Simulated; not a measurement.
System: fcc Pb. Method: PBE (PAW).

Settings: plane-wave cutoff 500 eV, 4×4×4 k mesh, Fermi–Dirac smearing 0.1 eV, cell of 108 sites, scalar-relativistic PAW data made under PBE.

Task: Estimate the vacancy formation energy and vacancy formation energy before relaxation that the calculation returns.

Result: 
- vacancy formation energy = 0.35 eV
- vacancy formation energy before relaxation = 0.42 eV

Measured, for comparison: vacancy formation energy 0.58 eV (no zero-point or thermal correction, monovacancy; as tabulated in Garrity and Choudhary (2023), arXiv:2112.11585). Computed (rounded) less measured: vacancy formation energy -0.23 eV.

Note: energies are extrapolated to zero smearing, and mesh and cell size move such values by some hundredths of an eV or more.

Spin–orbit coupling is not included; it can shift volumes and moduli of such heavy elements.

Static lattice: no zero-point or thermal effects.

It cost very roughly 2.1 core-hours of CPU time.

The program is a first-principles code.
